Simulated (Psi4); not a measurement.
# A workflow on SF4 (sulfur tetrafluoride)

We compute a geometry optimisation (singlet SF4, CAM-B3LYP/def2-SVPD), then a single-point energy (doublet [SF4]+, UCAM-B3LYP/def2-SVPD), then a structure relaxation (doublet [SF4]+, UCAM-B3LYP/def2-SVPD), then the energy (doublet [SF4]−, UCAM-B3LYP/def2-SVPD), then a structure relaxation (doublet [SF4]−, UCAM-B3LYP/def2-SVPD) of F4S. 

The results are computed with Psi4 1.11.

**The experiment to reproduce.**

From NIST CCCBDB, for the gas: dipole moment 0.63 D.

The results are compared with them further down.

## (1) The system as given

SF4 has 5 atoms, charge 0, and is taken as a singlet. SMILES: `FS(F)(F)F`. The coordinates come from a PBE0-D4/def2-TZVP relaxation. The run starts from this shape.

Bond lengths: F1–S2 1.553 Å, S2–F3 1.649 Å, S2–F4 1.649 Å, S2–F5 1.553 Å. Angles: F1–S2–F3 87.6°, F1–S2–F4 87.6°, F1–S2–F5 101.3°, F3–S2–F4 172.5°, F3–S2–F5 87.6°, F4–S2–F5 87.6°.

## (2) A geometry optimisation at CAM-B3LYP/def2-SVPD (density fitting) (run 1)

The input, f4s.inp:

```
memory 1600 MB

molecule mol {
  0 1
  F     -0.561200    -0.228000     1.172800
  S      0.064000    -0.357400    -0.243000
  F      1.536700    -0.462000     0.491400
  F     -1.440100    -0.077300    -0.858200
  F      0.400600     1.124600    -0.563100
  units angstrom
  symmetry c1
}

set globals {
  basis def2-SVPD
}

opt("cam-b3lyp")
```

Started as:

```bash
$ psi4 f4s.inp f4s.out -n 1
```

f4s.out:

```text
Psi4 1.11 release

gradient() will perform analytic gradient computation.

   => Loading Basis Set <=

    Name: DEF2-SVPD
    Role: ORBITAL
    Keyword: BASIS

         ---------------------------------------------------------
                                   SCF
                              RKS Reference
                        1 Threads,   1525 MiB Core
         ---------------------------------------------------------

  ==> Geometry <==

    Molecular point group: c1
    Full point group: C1

    Geometry (in Angstrom), charge = 0, multiplicity = 1:

       Center              X                  Y                   Z               Mass
    ------------   -----------------  -----------------  -----------------  -----------------
         F           -0.568890543174    -0.185035526259     1.202017627818    18.998403162730
         S            0.056309456826    -0.314435526259    -0.213782372182    31.972071174400
         F            1.529009456826    -0.419035526259     0.520617627818    18.998403162730
         F           -1.447790543174    -0.034335526259    -0.828982372182    18.998403162730
         F            0.392909456826     1.167564473741    -0.533882372182    18.998403162730

  Running in c1 symmetry.

  Rotational constants: A =      0.22141  B =      0.13570  C =      0.10691 [cm^-1]
  Rotational constants: A =   6637.69439  B =   4068.07647  C =   3205.20899 [MHz]
  Nuclear repulsion =  298.719038940446751

  Charge       = 0
  Multiplicity = 1
  Electrons    = 52
  Nalpha       = 26
  Nbeta        = 26

  ==> Algorithm <==

  SCF Algorithm Type is DF.
  DIIS enabled.
  MOM disabled.
  Fractional occupation disabled.
  Guess Type is SAD.
  Energy threshold   = 1.00e-08
  Density threshold  = 1.00e-08
  Integral threshold = 1.00e-12

  ==> Primary Basis <==

  Basis Set: DEF2-SVPD
    Blend: DEF2-SVPD
    Number of shells: 47
    Number of basis functions: 119
    Number of Cartesian functions: 129
    Spherical Harmonics?: true
    Max angular momentum: 2

  ==> DFT Potential <==

   => LibXC <=

    Version 7.1.2

   => Composite Functional: CAM-B3LYP <=

    CAM-B3LYP Hyb-GGA Exchange-Correlation Functional

    Deriv               =              1
    GGA                 =           TRUE
    Meta                =          FALSE

    Exchange Hybrid     =           TRUE
    MP2 Hybrid          =          FALSE

   => Exchange Functionals <=

    0.3500         Becke 88 [omega = 0.3300]
    0.4600   Short-range recipe for B88 functional - erf [omega = 0.3300]

   => Exact (HF) Exchange <=

    0.4600            HF,LR [omega = 0.3300]
    0.1900               HF

   => Correlation Functionals <=

    0.1900   Vosko, Wilk & Nusair (VWN5)
    0.8100   Lee, Yang & Parr

   => LibXC Density Thresholds  <==

    XC_HYB_GGA_XC_CAM_B3LYP:  1.00E-14

   => Molecular Quadrature <=

    Radial Scheme          =       TREUTLER
    Pruning Scheme         =           NONE
    Nuclear Scheme         =       TREUTLER

    Blocking Scheme        =         OCTREE
    BS radius alpha        =              1
    Pruning alpha          =              1
    Radial Points          =             75
    Spherical Points       =            302
    Total Points           =         109994
    Total Blocks           =            881
    Max Points             =            256
    Max Functions          =            117
    Weights Tolerance      =       1.00E-15

   => Loading Basis Set <=

    Name: (DEF2-SVPD AUX)
    Role: JKFIT
    Keyword: DF_BASIS_SCF

  ==> Integral Setup <==

  DFHelper Memory: AOs need 0.142 GiB; user supplied 0.783 GiB.
  SCF_SUBTYPE=INCORE selected. In-core MEM_DF algorithm will be used.
  Using in-core AOs.

  ==> MemDFJK: Density-Fitted J/K Matrices <==

    J tasked:                   Yes
    K tasked:                   Yes
    wK tasked:                  Yes
    Omega:                3.300E-01
    Memory [MiB]:               802
    Algorithm:                 Core
    Schwarz Cutoff:           1E-12
    Mask sparsity (%):       0.3955
    Fitting Condition:        1E-10

   => Auxiliary Basis Set <=

  Basis Set: (DEF2-SVPD AUX)
    Blend: DEF2-UNIVERSAL-JKFIT
    Number of shells: 138
    Number of basis functions: 436
    Number of Cartesian functions: 527
    Spherical Harmonics?: true
    Max angular momentum: 4

  Cached 100.0% of DFT collocation blocks in 0.334 [GiB].

  Minimum eigenvalue in the overlap matrix is 2.1097977155E-03.
  Reciprocal condition number of the overlap matrix is 2.8766098178E-04.
    Using symmetric orthogonalization.

  ==> Pre-Iterations <==

  SCF Guess: Superposition of Atomic Densities via on-the-fly atomic UHF (no occupation information).

   -------------------------
    Irrep   Nso     Nmo
   -------------------------
     A        119     119
   -------------------------
    Total     119     119
   -------------------------

  ==> Iterations <==

                           Total Energy        Delta E     RMS |[F,P]|

[... 2 lines left out ...]
   @DF-RKS iter   2:  -796.68258133434745    1.37117e-01   8.46353e-03 DIIS/ADIIS
[... 2 lines left out ...]
   @DF-RKS iter   5:  -797.00350721750453   -3.57148e-04   4.74938e-05 DIIS
[... 2 lines left out ...]
   @DF-RKS iter   8:  -797.00351955926726   -4.04266e-08   4.00769e-07 DIIS
[... 2 lines left out ...]
   @DF-RKS iter  11:  -797.00351956247039   -1.02318e-11   1.97596e-08 DIIS
[... 27 lines left out ...]
    Final Occupation by Irrep:
[... 10 lines left out ...]
    One-Electron Energy =               -1698.3480275457172866
[... 2 lines left out ...]
    Empirical Dispersion Energy =           0.0000000000000000
[... 16 lines left out ...]
 Dipole X            :         -0.0480007            0.0908802            0.0428795
[... 76 lines left out ...]
    Weights Tolerance      =       1.00E-15
[... 54 lines left out ...]
	   Step    Total Energy     Delta E     Max Force     RMS Force      Max Disp      RMS Disp   ~
[... 128 lines left out ...]
                           Total Energy        Delta E     RMS |[F,P]|
[... 3 lines left out ...]
   @DF-RKS iter   2:  -797.00577695393849   -1.45077e-05   1.72929e-04 DIIS/ADIIS
[... 2 lines left out ...]
   @DF-RKS iter   5:  -797.00590923533764   -1.00672e-07   3.74107e-06 DIIS
[... 2 lines left out ...]
   @DF-RKS iter   8:  -797.00590930914916   -2.30671e-10   3.62420e-08 DIIS
[... 8 lines left out ...]
    Final Occupation by Irrep:
[... 10 lines left out ...]
    One-Electron Energy =               -1690.0819175960014036
[... 2 lines left out ...]
    Empirical Dispersion Energy =           0.0000000000000000
[... 16 lines left out ...]
 Dipole X            :         -0.0426212            0.0922348            0.0496137
[... 44 lines left out ...]
    Weights Tolerance      =       1.00E-15
[... 54 lines left out ...]
	   Step    Total Energy     Delta E     Max Force     RMS Force      Max Disp      RMS Disp
[... 103 lines left out ...]
                           Total Energy        Delta E     RMS |[F,P]|
[... 3 lines left out ...]
   @DF-RKS iter   2:  -797.00608620218895   -4.69127e-06   5.15041e-05 DIIS
[... 2 lines left out ...]
   @DF-RKS iter   5:  -797.00609798161167   -1.14301e-08   1.31684e-06 DIIS
[... 2 lines left out ...]
   @DF-RKS iter   8:  -797.00609799060283   -1.86446e-11   9.79402e-09 DIIS
[... 13 lines left out ...]
  @DF-RKS Final Energy:  -797.00609799060283
[... 5 lines left out ...]
    Two-Electron Energy =                 648.0748433274559375
[... 2 lines left out ...]
    VV10 Nonlocal Energy =                  0.0000000000000000
[... 16 lines left out ...]
 Dipole Y            :          0.2237022           -0.5209451           -0.2972429
[... 91 lines left out ...]
	                                 ==> Convergence Check <==
[... 8 lines left out ...]
	  Convergence Criteria     1.00e-06 *    3.00e-04 *             o    1.20e-03 *             o
[... 91 lines left out ...]
   @DF-RKS iter   0:  -797.00522032699314   -7.97005e+02   4.58292e-05
[... 2 lines left out ...]
   @DF-RKS iter   3:  -797.00610111074218   -1.82595e-07   1.40975e-06 DIIS
[... 2 lines left out ...]
   @DF-RKS iter   6:  -797.00610112076788   -2.45564e-11   2.02811e-08 DIIS
[... 8 lines left out ...]
    Final Occupation by Irrep:
[... 10 lines left out ...]
    One-Electron Energy =               -1687.3658719014943017
[... 2 lines left out ...]
    Empirical Dispersion Energy =           0.0000000000000000
[... 16 lines left out ...]
 Dipole X            :         -0.0396147            0.0934753            0.0538607
[... 44 lines left out ...]
    Weights Tolerance      =       1.00E-15
[... 54 lines left out ...]
	   Step    Total Energy     Delta E     Max Force     RMS Force      Max Disp      RMS Disp
[... 91 lines left out ...]
                           Total Energy        Delta E     RMS |[F,P]|
[... 3 lines left out ...]
   @DF-RKS iter   2:  -797.00610158793393    5.03064e-09   3.62089e-06 DIIS
[... 2 lines left out ...]
   @DF-RKS iter   5:  -797.00610164604939   -9.06084e-11   8.78256e-08 DIIS
[... 2 lines left out ...]
  Energy and wave function converged.
[... 25 lines left out ...]
    Final Occupation by Irrep:
              A
    DOCC [    26 ]
    NA   [    26 ]
    NB   [    26 ]

  @DF-RKS Final Energy:  -797.00610164608997

   => Energetics <=

    Nuclear Repulsion Energy =            293.1665364969973098
    One-Electron Energy =               -1687.3860965126107203
    Two-Electron Energy =                 648.0036407536410934
    DFT Exchange-Correlation Energy =     -50.7901823841177560
    Empirical Dispersion Energy =           0.0000000000000000
    VV10 Nonlocal Energy =                  0.0000000000000000
    Total Energy =                       -797.0061016460899737

Computation Completed

Properties will be evaluated at   0.000000,   0.000000,   0.000000 [a0]

Properties computed using the SCF density matrix

 Multipole Moments:

 ------------------------------------------------------------------------------------
     Multipole            Electronic (a.u.)      Nuclear  (a.u.)        Total (a.u.)
 ------------------------------------------------------------------------------------

 L = 1.  Multiply by 2.5417464519 to convert [e a0] to [Debye]
 Dipole X            :         -0.0394442            0.0935601            0.0541159
 Dipole Y            :          0.2202477           -0.5225658           -0.3023182
 Dipole Z            :          0.1497964           -0.3553103           -0.2055139
 Magnitude           :                                                    0.3695413

 ------------------------------------------------------------------------------------

	total time  =          9 seconds =       0.15 minutes

         ------------------------------------------------------------
                                   SCF GRAD
         ------------------------------------------------------------

  ==> Geometry <==

    Molecular point group: c1
    Full point group: C1

    Geometry (in Angstrom), charge = 0, multiplicity = 1:

       Center              X                  Y                   Z               Mass
    ------------   -----------------  -----------------  -----------------  -----------------
         F           -0.579955798557    -0.188852015016     1.225370035203    18.998403162730
         S            0.057969924996    -0.323782116642    -0.220150492169    31.972071174400
         F            1.555310348761    -0.423932327733     0.531387228308    18.998403162730
         F           -1.473553070271    -0.032518512533    -0.841824254040    18.998403162730
         F            0.400641975336     1.190189959193    -0.544445703542    18.998403162730

  Nuclear repulsion =  293.166536496997310

   => Molecular Quadrature <=

    Radial Scheme          =       TREUTLER
    Pruning Scheme         =           NONE
    Nuclear Scheme         =       TREUTLER

    Blocking Scheme        =         OCTREE
    BS radius alpha        =              1
    Pruning alpha          =              1
    Radial Points          =             75
    Spherical Points       =            302
    Total Points           =         110036
    Total Blocks           =            885
    Max Points             =            256
    Max Functions          =            117
    Weights Tolerance      =       1.00E-15

  -Total Gradient:
     Atom            X                  Y                   Z
    ------   -----------------  -----------------  -----------------
       1        0.000032260613     0.000033605372    -0.000061158544
       2       -0.000024485367     0.000121133888     0.000090905595
       3        0.000075918868     0.000030240447     0.000060984847
       4       -0.000087725778     0.000051770986    -0.000013466396
       5       -0.000029245352    -0.000051612756     0.000048900031

	total time  =          4 seconds =       0.07 minutes

    			-----------------------------------------

    			 OPTKING 3.0: for geometry optimizations

    			        with contributions from

    			-----------------------------------------

	                            ===> Fragment 1 <==

	 Z (Atomic Numbers)          Masses                          Geom
	       9.000000            18.998403         -1.09595762 -0.35687859  2.31561377
	      16.000000            31.972071          0.10954728 -0.61185952 -0.41602414
	       9.000000            18.998403          2.93911060 -0.80111600  1.00417633
	       9.000000            18.998403         -2.78461173 -0.06145108 -1.59081729
	       9.000000            18.998403          0.75710361  2.24913306 -1.02885327

	 - Coordinate -           - BOHR/RAD -       - ANG/DEG -
	 R(1,2)           =         2.996682           1.585776
	 R(2,3)           =         3.171627           1.678353
	 R(2,4)           =         3.171631           1.678355
[... 18 lines of this table left out ...]
	 O(5,2,3,4)       =        -0.881707         -50.518105

	        --- Internal Coordinate Step in ANG or DEG, aJ/ANG or AJ/DEG ---
	-------------------------------------------------------------------------------
	           Coordinate      Previous         Force          Change          New
	           ----------      --------        ------          ------        ------
	               R(1,2)       1.58578        0.00078        0.00017       1.58594
	               R(2,3)       1.67835       -0.00074       -0.00021       1.67814
	               R(2,4)       1.67835       -0.00075       -0.00021       1.67814
[... 18 lines of this table left out ...]
	           O(5,2,3,4)     -50.51810       -0.00000       -0.00162     -50.51973
	-------------------------------------------------------------------------------

	                                 ==> Convergence Check <==

	Measures of convergence in internal coordinates in au.

	Criteria marked as inactive (o), active & met (*), and active & unmet ( ).

	----------------------------------------------------------------------------------------------
	   Step    Total Energy     Delta E     Max Force     RMS Force      Max Disp      RMS Disp
	----------------------------------------------------------------------------------------------
	  Convergence Criteria     1.00e-06 *    3.00e-04 *             o    1.20e-03 *             o
	----------------------------------------------------------------------------------------------
	     5    -797.00610165   -5.25e-07 *    9.47e-05 *    3.95e-05 o    4.01e-04 *    1.66e-04 o  ~
	----------------------------------------------------------------------------------------------

Next Geometry in Ang
	Fragment 1 (Ang)

	    F  -0.5800074143  -0.1888918847   1.2254683834
	    S   0.0579834634  -0.3238544892  -0.2202025897
	    F   1.5551099248  -0.4238954946   0.5313065644
	    F  -1.4733584399  -0.0325344073  -0.8417235528
	    F   0.4006858462   1.1902812630  -0.5445119916

    Final optimized geometry and variables:
    Molecular point group: c1
    Full point group: C1

    Geometry (in Angstrom), charge = 0, multiplicity = 1:

    F           -0.579955798557    -0.188852015016     1.225370035203
    S            0.057969924996    -0.323782116642    -0.220150492169
    F            1.555310348761    -0.423932327733     0.531387228308
    F           -1.473553070271    -0.032518512533    -0.841824254040
    F            0.400641975336     1.190189959193    -0.544445703542

    Psi4 run time: 0:01:15.23

[set-up sections that repeat, and orbital energies of the middle runs, are left out above]
```

The script printed:

```text
Optimizer: Optimization complete!
```

Run time: 78 s. Hardware: 1 thread of AMD EPYC 7R43 (Zen 3), shared host; peak memory 0.75 GiB.

Step by step:

```csv
step,energy from the first frame kept (eV),largest force (eV/Å)
0,0.0000,1.8708
1,-0.0650,0.6059
2,-0.0702,0.0999
3,-0.0702,0.0307
4,-0.0703,0.0079
```

After the run. Bond lengths: F1–S2 1.586 Å, S2–F3 1.678 Å, S2–F4 1.678 Å, S2–F5 1.586 Å. Angles: F1–S2–F3 87.5°, F1–S2–F4 87.5°, F1–S2–F5 101.1°, F3–S2–F4 172.0°, F3–S2–F5 87.5°, F4–S2–F5 87.5°.

## (3) The doublet cation: the energy at UCAM-B3LYP/def2-SVPD (density fitting) (run 2)

The input, f4s.py:

```python
import psi4

psi4.set_memory('1600 MB')
psi4.set_num_threads(1)
psi4.core.set_output_file('run.log', False)

m = psi4.geometry("""
1 2
F     -1.08142412    -0.43806875     2.26039968
S      0.12407942    -0.69305139    -0.47123722
F      2.95364382    -0.88230746     0.94896377
F     -2.77007961    -0.14264220    -1.64603082
F      0.77163754     2.16794105    -1.08406596
units bohr
symmetry c1
""")

psi4.set_options({
    'basis': 'def2-SVPD',
    'reference': 'uks',
})

E = psi4.energy('CAM-B3LYP')
print(f'total energy {E:.8f} hartree = {E * 27.211386:.5f} eV')
for k, v in sorted(psi4.core.scalar_variables().items()):
    print(f'{k:45s} {v:18.10f}')
```

Started as:

```bash
$ python f4s.py
```

run.log, shortened:

```text
[...]
  Running in c1 symmetry.
[...]
  Nuclear repulsion =  293.166538764367658
[...]
  Multiplicity = 2
[...]
  Nalpha       = 26
  Nbeta        = 25
[...]
    Number of basis functions: 119
[...]
   @DF-UKS iter   1:  -796.24710183769776    6.50878e-01   6.59815e-03 ADIIS/DIIS
[...]
   @DF-UKS iter  10:  -796.52153194399602   -1.76238e-07   7.04914e-07 DIIS
[...]
   @S^2 Observed:                7.650859315E-01
[...]
  @DF-UKS Final Energy:  -796.52153194399602
   => Energetics <=
    Nuclear Repulsion Energy =            293.1665387643676581
    One-Electron Energy =               -1672.0007876268996370
    Two-Electron Energy =                 632.8001013715020235
    DFT Exchange-Correlation Energy =     -50.4873844529660758
    Empirical Dispersion Energy =           0.0000000000000000
    VV10 Nonlocal Energy =                  0.0000000000000000
    Total Energy =                       -796.5215319439960240
[...]
```

On the terminal:

```text
total energy -796.52153194 hartree = -21674.45486 eV
CURRENT ENERGY                                   -796.5215319440
CURRENT REFERENCE ENERGY                         -796.5215319440
DD SOLVATION ENERGY                                 0.0000000000
DFT FUNCTIONAL TOTAL ENERGY                      -796.5215319440
DFT TOTAL ENERGY                                 -796.5215319440
DFT VV10 ENERGY                                     0.0000000000
DFT XC ENERGY                                     -50.4873844530
GRID ELECTRONS ALPHA                               26.0000037971
GRID ELECTRONS BETA                                25.0000036452
GRID ELECTRONS TOTAL                               51.0000074423
NUCLEAR REPULSION ENERGY                          293.1665387644
ONE-ELECTRON ENERGY                             -1672.0007876269
PCM POLARIZATION ENERGY                             0.0000000000
PE ENERGY                                           0.0000000000
SCF ITERATION ENERGY                             -796.5215319440
SCF ITERATIONS                                     10.0000000000
SCF TOTAL ENERGY                                 -796.5215319440
TWO-ELECTRON ENERGY                               632.8001013715
XC GRID RADIAL POINTS                              75.0000000000
XC GRID SPHERICAL POINTS                          302.0000000000
XC GRID TOTAL POINTS                           110037.0000000000
```

It took 20 s on 1 thread of AMD EPYC 7R43 (Zen 3), shared host; peak memory 0.69 GiB.

[end of part 1 of 3]
